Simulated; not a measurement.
Ag$_{2}$O:
```yaml
crystal:
  lattice:
    - [4.81217, 0.00000, 0.00000]
    - [0.00000, 4.81217, 0.00000]
    - [0.00000, 0.00000, 4.81217]
  atoms:
    - { symbol: Ag, position: [0.75000, 0.75000, 0.75000] }
    - { symbol: Ag, position: [0.75000, 0.25000, 0.25000] }
    - { symbol: Ag, position: [0.25000, 0.25000, 0.75000] }
    - { symbol: Ag, position: [0.25000, 0.75000, 0.25000] }
    - { symbol: O, position: [0.00000, 0.00000, 0.00000] }
    - { symbol: O, position: [0.50000, 0.50000, 0.50000] }
```

Relaxed with PBE. Special points in fractions of this cell's reciprocal vectors: Γ (0.000, 0.000, 0.000); X (0.000, 0.500, 0.000); M (0.500, 0.500, 0.000); R (0.500, 0.500, 0.500).

List the band energies nearest the Fermi level at these points for PBE in a plane-wave PAW code.

In eV from the Fermi level; about four levels below and three above (degenerate sets whole), none deeper than 8.9 eV; points with the same levels are listed once.

| k | below | above |
|---|---|---|
| Γ | -0.08 -0.03 -0.03 -0.03 | 2.20 2.20 6.98 6.98 6.98 |
| X | -1.51 -1.51 -0.46 -0.46 | 1.98 1.98 4.75 4.75 |
| M | -1.53 -1.53 -0.78 -0.78 | 2.09 2.09 3.65 3.65 |
| R | -1.74 -0.67 -0.67 -0.67 | 2.69 2.69 2.69 |

Space group Pn-3m. The PBE relaxation kept the symmetry of its start; of distortions, only those at the zone centre were tested. The run is not spin-polarised. The measured gap is 1.20 eV (photoconductivity; temperature not stated; as given in Jiangang He, Cesare Franchini, Journal of Physics Condensed Matter (2017), arXiv:1706.08159), which this level misses. Scalar-relativistic: spin–orbit coupling is off unless named, which matters more the heavier the elements.

Potentials: the later of the program's two PAW sets.
